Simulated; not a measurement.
# SiNH (singlet): correlated methods under varied settings at a displaced geometry (v2)

Aim: run SiNH (singlet) at one geometry under a spread of methods and options, and see what each costs and gives.

Program: an electronic-structure code, Gaussian basis. Level of theory: the settings change from run to run. These are calculated values, not measurements.

8 further runs of the same task are left out: 3 that didn't finish, 5 set aside as unsound or not needed. Runs told in other sessions of the task aren't counted.

### 1 The geometry

The geometry is a PBE0/def2-TZVP stationary point (not a proven minimum) with its atoms shifted at random (size 0.100 Å).

3 atoms, charge 0, spin multiplicity 1.

Atoms are counted from 1 here; the program's logs count them from 0.

Bond lengths: Si1–N2 1.566 Å, N2–H3 0.995 Å. Angles: Si1–N2–H3 169.3°.

### 2 MP2 on RHF/STO-3G

File in.yaml:

```yaml
crystal:
  periodic: [false, false, false]
  atoms:
    - {symbol: Si, position_ang: [0.084376, 0.005225, -1.368632]}
    - {symbol: N, position_ang: [-0.080498, 0.013599, 0.188598]}
    - {symbol: H, position_ang: [-0.003878, -0.018825, 1.180034]}
basis:
  gaussian: {orbitals: STO-3G}
magnetization: {spin_polarized: false}
correlation: {method: mp2, electrons: valence}
```

The run is started by

```console
> dft run in.yaml --threads 1 --pin off --events-out ev --progress --plain --max-ram 2393MiB
```

The log of the run:

```text
Functional definition: HF
  name "HF"
  cite "Fock, Z. Phys. 61, 126 (1930) doi:10.1007/BF01340294"
  parent pbe
  exchange = exact_x
  correlation = 0
170 factors; integrals over basis functions are off by at most 3.1e-5 eV
mean field evaluation 1: about -9245.0802 eV, gradient 2.8e1 eV
mean field evaluation 2: about -9245.1007 eV, gradient 2.8e1 eV
mean field evaluation 4: about -9247.8306 eV, gradient 9.9e-1 eV
mean field evaluation 8: about -9247.8335 eV, gradient 1.7e-5 eV
mean field -9247.83354991 eV, -339.8516145524 hartree, gradient 1.1e-6 eV, S^2 0.000000; 0 other end points of the search recorded, 0 dependent functions left out; unrestricted orbitals would lower it
mean field evaluation 16: about -9247.8551 eV, gradient 2.5e-1 eV
6 core orbitals not correlated: weight in the atoms' cores, before any rotation towards them, 1.000 or more for the frozen orbitals, at most 0.000 for the correlated occupied ones
reference -9247.83354991 eV, -339.8516145524 hartree; 5, 5 occupied and 4, 4 virtual orbitals, 170 factors
second order -3.67312871 eV of doubles, -0.00000000 eV of singles
Total energy: -9251.50667861 eV, -339.9865995426 hartree
```

It took 0.09 s on 1 thread of Arm Neoverse V1, shared host.

### 3 MP2 on UHF/6-31G*

in.yaml, as its differences from that of step 2:

```diff
@@ -7,4 +7,4 @@
 basis:
-  gaussian: {orbitals: STO-3G}
-magnetization: {spin_polarized: false}
+  gaussian: {orbitals: "6-31G*"}
+magnetization: {spin_polarized: true, initial_magnetization: 0}
 correlation: {method: mp2, electrons: valence}
```

The command is unchanged.

The log of the run:

```text
Functional definition: HF
  name "HF"
  cite "Fock, Z. Phys. 61, 126 (1930) doi:10.1007/BF01340294"
  parent pbe
  exchange = exact_x
  correlation = 0
335 factors; integrals over basis functions are off by at most 9.8e-4 eV
mean field evaluation 1: about -9354.8123 eV, gradient 2.8e1 eV
mean field evaluation 2: about -9354.8300 eV, gradient 2.8e1 eV
mean field evaluation 4: about -9358.3907 eV, gradient 1.9e0 eV
mean field evaluation 8: about -9358.4279 eV, gradient 8.1e-2 eV
mean field evaluation 16: about -9358.1567 eV, gradient 1.7e0 eV
mean field evaluation 32: about -9355.1110 eV, gradient 5.9e-1 eV
mean field -9358.42794392 eV, -343.9158835689 hartree, gradient 8.7e-7 eV, S^2 0.000000; 4 other end points of the search recorded, 0 dependent functions left out
6 core orbitals not correlated: weight in the atoms' cores, before any rotation towards them, 1.000 or more for the frozen orbitals, at most 0.000 for the correlated occupied ones
reference -9358.42794392 eV, -343.9158835689 hartree; 5, 5 occupied and 25, 25 virtual orbitals, 335 factors
second order -6.77340576 eV of doubles, -0.00000000 eV of singles
Total energy: -9365.20134968 eV, -344.1648016394 hartree
```

Wall time 0.57 s (1 thread of Arm Neoverse V1, shared host).

From the report: ⟨S²⟩ of the determinant 0.000 (pure singlet: 0.00).

### 4 CCSD/def2-mTZVP

File in.yaml:

```yaml
crystal:
  periodic: [false, false, false]
  atoms:
    - {symbol: Si, position_ang: [0.084376, 0.005225, -1.368632]}
    - {symbol: N, position_ang: [-0.080498, 0.013599, 0.188598]}
    - {symbol: H, position_ang: [-0.003878, -0.018825, 1.180034]}
basis:
  gaussian: {orbitals: def2-mTZVP}
magnetization: {spin_polarized: false}
hamiltonian: {xc: {name: PBE0}}
correlation: {method: ccsd, electrons: outside_noble_gas}
output: {forces: true}
```

Same command.

The log of the run:

```text
Functional definition: PBE0
  name "PBE0"
  cite "Adamo & Barone, J. Chem. Phys. 110, 6158 (1999) doi:10.1063/1.478522"
  cite "Perdew, Burke & Ernzerhof, Phys. Rev. Lett. 77, 3865 (1996) doi:10.1103/PhysRevLett.77.3865"
  parent pbe
  parameter a = 0.25
  parameter kappa = 0.804
  parameter beta = 0.06672455060314922
  exchange = (1 - a)*pbe_x(kappa = kappa, mu = beta*pi^2/3) + a*exact_x
  correlation = pbe_c(beta = beta)
373 factors; integrals over basis functions are off by at most 1.1e-3 eV
mean field evaluation 1: about -9367.6171 eV, gradient 7.2e1 eV
mean field evaluation 2: about -9367.6157 eV, gradient 7.2e1 eV
mean field evaluation 4: about -9376.3222 eV, gradient 2.6e1 eV
mean field evaluation 8: about -9378.4629 eV, gradient 8.9e-1 eV
mean field evaluation 16: about -9378.4646 eV, gradient 1.3e-5 eV
mean field evaluation 32: about -9315.8138 eV, gradient 5.7e1 eV
mean field -9378.46462251 eV, -344.6522179257 hartree, gradient 1.6e-6 eV, S^2 0.000000; 0 other end points of the search recorded, 0 dependent functions left out
6 core orbitals not correlated: weight in the atoms' cores, before any rotation towards them, 1.000 or more for the frozen orbitals, at most 0.000 for the correlated occupied ones
reference -9359.21385887 eV, -343.9447654105 hartree; 5, 5 occupied and 33, 33 virtual orbitals, 373 factors
second order -7.41251315 eV of doubles, -0.18394295 eV of singles
cycle   1  -7.05881380 eV  change    5.3e-1 eV  update   1.2e-1
cycle   2  -7.38648891 eV  change   -3.3e-1 eV  update   5.0e-2
cycle   3  -7.49031645 eV  change   -1.0e-1 eV  update   1.5e-2
cycle   4  -7.48959166 eV  change    7.2e-4 eV  update   4.5e-3
cycle   5  -7.49264717 eV  change   -3.1e-3 eV  update   1.7e-3
cycle   6  -7.49275474 eV  change   -1.1e-4 eV  update   4.6e-4
cycle   7  -7.49259649 eV  change    1.6e-4 eV  update   1.3e-4
cycle   8  -7.49261793 eV  change   -2.1e-5 eV  update   4.5e-5
cycle   9  -7.49257411 eV  change    4.4e-5 eV  update   1.3e-5
cycle  10  -7.49256453 eV  change    9.6e-6 eV  update   3.1e-6
the calculation of the forces begins
Total energy: -9366.70642341 eV, -344.2201120785 hartree
Atom 0 at     0.084376     0.005225    -1.368632 Å, force    -0.150159     0.022269     0.538072 eV/Å
Atom 1 at    -0.080498     0.013599     0.188598 Å, force     0.251227    -0.033530    -1.124299 eV/Å
Atom 2 at    -0.003878    -0.018825     1.180034 Å, force    -0.101068     0.011261     0.586228 eV/Å
Dipole moment:     0.085314    -0.016880    -0.051558 e Å
```

Wall time 2.3 s (1 thread of Arm Neoverse V1, shared host).

From the report: correlation -7.4926 eV; T1 0.006; largest double amplitude 0.07. The orbitals are Kohn-Sham ones, so correlation energy and T1 don't compare with those on Hartree-Fock orbitals.

### 5 CCSD(T) on UHF/def2-SVP

File in.yaml:

```yaml
crystal:
  periodic: [false, false, false]
  atoms:
    - {symbol: Si, position_ang: [0.084376, 0.005225, -1.368632]}
    - {symbol: N, position_ang: [-0.080498, 0.013599, 0.188598]}
    - {symbol: H, position_ang: [-0.003878, -0.018825, 1.180034]}
basis:
  gaussian: {orbitals: def2-SVP}
magnetization: {spin_polarized: true, initial_magnetization: 0}
correlation: {method: ccsd_t, electrons: outside_noble_gas}
```

Same command.

The log of the run:

```text
Functional definition: HF
  name "HF"
  cite "Fock, Z. Phys. 61, 126 (1930) doi:10.1007/BF01340294"
  parent pbe
  exchange = exact_x
  correlation = 0
361 factors; integrals over basis functions are off by at most 6.4e-4 eV
mean field evaluation 1: about -9351.5142 eV, gradient 2.8e1 eV
mean field evaluation 2: about -9351.5143 eV, gradient 2.8e1 eV
mean field evaluation 4: about -9355.1762 eV, gradient 1.8e0 eV
mean field evaluation 8: about -9355.2069 eV, gradient 6.9e-5 eV
mean field evaluation 16: about -9355.2064 eV, gradient 7.0e-2 eV
mean field evaluation 32: about -9354.7950 eV, gradient 4.6e0 eV
mean field evaluation 64: about -9351.8397 eV, gradient 2.1e-2 eV
mean field evaluation 96: about -9351.8679 eV, gradient 5.3e-2 eV
mean field evaluation 128: about -9349.7450 eV, gradient 9.8e0 eV
mean field -9355.20689277 eV, -343.7975121222 hartree, gradient 2.8e-6 eV, S^2 0.000000; 6 other end points of the search recorded, 0 dependent functions left out
determinant -9355.20689277 eV, -343.7975121222 hartree, with singles and doubles -9362.48161849 eV, -344.0648533617 hartree
determinant -9351.86796436 eV, -343.6748087664 hartree, with singles and doubles -9357.75587531 eV, -343.8911855029 hartree
determinant -9351.83967331 eV, -343.6737690894 hartree, with singles and doubles -9357.72871777 eV, -343.8901874817 hartree
6 core orbitals not correlated: weight in the atoms' cores, before any rotation towards them, 1.000 or more for the frozen orbitals, at most 0.000 for the correlated occupied ones
reference -9355.20689277 eV, -343.7975121222 hartree; 5, 5 occupied and 26, 26 virtual orbitals, 361 factors
second order -6.89847201 eV of doubles, -0.00000000 eV of singles
cycle   1  -7.27423404 eV  change    4.9e-4 eV  update   4.4e-4
cycle   2  -7.27440646 eV  change   -1.7e-4 eV  update   2.0e-4
cycle   3  -7.27416676 eV  change    2.4e-4 eV  update   1.2e-4
cycle   4  -7.27415614 eV  change    1.1e-5 eV  update   3.2e-5
cycle   5  -7.27419679 eV  change   -4.1e-5 eV  update   1.1e-5
cycle   6  -7.27420779 eV  change   -1.1e-5 eV  update   2.8e-6
perturbative correction -0.33372834 eV, -0.0122642902 hartree
Total energy: -9362.81482890 eV, -344.0770986182 hartree
```

Run time: 1.6 s. Hardware: 1 thread of Arm Neoverse V1, shared host.

From the report: ⟨S²⟩ of the determinant 0.000 (pure singlet: 0.00); correlation -7.6079 eV; T1 0.027; largest double amplitude 0.09.

### 6 CCSDT on UHF/cc-pVDZ

in.yaml, as its differences from that of step 5:

```diff
@@ -7,4 +7,6 @@
 basis:
-  gaussian: {orbitals: def2-SVP}
+  gaussian: {orbitals: cc-pVDZ}
 magnetization: {spin_polarized: true, initial_magnetization: 0}
-correlation: {method: ccsd_t, electrons: outside_noble_gas}
+correlation: {method: ccsdt, electrons: valence}
+scf: {lower_state_search: light}
+output: {forces: true}
```

Same command.

The log of the run:

```text
Functional definition: HF
  name "HF"
  cite "Fock, Z. Phys. 61, 126 (1930) doi:10.1007/BF01340294"
  parent pbe
  exchange = exact_x
  correlation = 0
670 factors; integrals over basis functions are off by at most 1.7e-7 eV
mean field evaluation 1: about -9355.2401 eV, gradient 2.8e1 eV
mean field evaluation 2: about -9355.2428 eV, gradient 2.8e1 eV
mean field evaluation 4: about -9358.9031 eV, gradient 1.8e0 eV
mean field evaluation 8: about -9358.9348 eV, gradient 7.6e-5 eV
mean field evaluation 16: about -9358.9309 eV, gradient 6.9e-2 eV
mean field evaluation 32: about -9358.5405 eV, gradient 4.5e0 eV
mean field evaluation 64: about -9355.5928 eV, gradient 1.7e-1 eV
mean field evaluation 96: about -9355.5984 eV, gradient 1.6e0 eV
mean field evaluation 128: about -9353.8788 eV, gradient 5.7e0 eV
mean field -9358.93477410 eV, -343.9345092343 hartree, gradient 2.3e-6 eV, S^2 0.000000; 6 other end points of the search recorded, 0 dependent functions left out
determinant -9358.93477410 eV, -343.9345092343 hartree, with singles and doubles -9366.27453161 eV, -344.2042403476 hartree
determinant -9355.62346733 eV, -343.8128209550 hartree, with singles and doubles -9361.57488971 eV, -344.0315316936 hartree
determinant -9355.59388134 eV, -343.8117336900 hartree, with singles and doubles -9361.54705298 eV, -344.0305087124 hartree
6 core orbitals not correlated: weight in the atoms' cores, before any rotation towards them, 1.000 or more for the frozen orbitals, at most 0.000 for the correlated occupied ones
reference -9358.93477410 eV, -343.9345092343 hartree; 5, 5 occupied and 26, 26 virtual orbitals, 670 factors
second order -6.96677968 eV of doubles, -0.00000000 eV of singles
cycle   1  -6.93540491 eV  change    3.1e-2 eV  update   1.3e-1
cycle   2  -7.35692502 eV  change   -4.2e-1 eV  update   8.5e-2
cycle   3  -7.69255936 eV  change   -3.4e-1 eV  update   3.3e-2
cycle   4  -7.69565331 eV  change   -3.1e-3 eV  update   1.1e-2
cycle   5  -7.68766546 eV  change    8.0e-3 eV  update   5.3e-3
cycle   6  -7.69120409 eV  change   -3.5e-3 eV  update   1.4e-3
cycle   7  -7.69209185 eV  change   -8.9e-4 eV  update   5.6e-4
cycle   8  -7.69195416 eV  change    1.4e-4 eV  update   2.0e-4
cycle   9  -7.69180127 eV  change    1.5e-4 eV  update   9.2e-5
cycle  10  -7.69183222 eV  change   -3.1e-5 eV  update   2.8e-5
cycle  11  -7.69185320 eV  change   -2.1e-5 eV  update   1.3e-5
cycle  12  -7.69184857 eV  change    4.6e-6 eV  update   7.0e-6
cycle  13  -7.69185068 eV  change   -2.1e-6 eV  update   2.2e-6
cycle  14  -7.69184762 eV  change    3.1e-6 eV  update   9.0e-7
cycle  15  -7.69184705 eV  change    5.7e-7 eV  update   4.4e-7
cycle  16  -7.69184719 eV  change   -1.4e-7 eV  update   2.3e-7
cycle  17  -7.69184739 eV  change   -1.9e-7 eV  update   1.1e-7
the calculation of the forces begins
Total energy: -9366.62662148 eV, -344.2171794120 hartree
Atom 0 at     0.084376     0.005225    -1.368632 Å, force    -0.019317     0.019398    -0.924589 eV/Å
Atom 1 at    -0.080498     0.013599     0.188598 Å, force     0.137199    -0.029653     0.067774 eV/Å
Atom 2 at    -0.003878    -0.018825     1.180034 Å, force    -0.117882     0.010256     0.856815 eV/Å
Dipole moment:     0.060087    -0.013814     0.079409 e Å
```

Wall time 41 s (1 thread of Arm Neoverse V1, shared host); peak memory 0.56 GiB.

From the report: ⟨S²⟩ of the determinant 0.000 (pure singlet: 0.00); correlation -7.6918 eV; T1 0.027; largest double amplitude 0.10.

### 7 The runs in one table

| level | correlated | functions | energy (eV) | time |
| --- | --- | --- | --- | --- |
| MP2 on RHF/STO-3G | valence | 15 | -9251.5067 | 0.09 s |
| MP2 on UHF/6-31G* | valence | 36 | -9365.2013 | 0.57 s |
| CCSD/def2-mTZVP (on PBE0 orbitals) | outside noble gas | 44 | -9366.7064 | 2.3 s |
| CCSD(T) on UHF/def2-SVP | outside noble gas | 37 | -9362.8148 | 1.6 s |
| CCSDT on UHF/cc-pVDZ | valence | 37 | -9366.6266 | 41 s |

### 8 Outcome

| quantity | value |
| --- | --- |
| runs | 5 |
| quickest | MP2 on RHF/STO-3G, 0.09 s |
| slowest | CCSDT on UHF/cc-pVDZ, 41 s |

In words: Total energies in different bases, with other cores or another treatment of relativity can't be set against each other. CCSDT on UHF/cc-pVDZ took 450 times as long as MP2 on RHF/STO-3G; the jobs differ in more than the method.
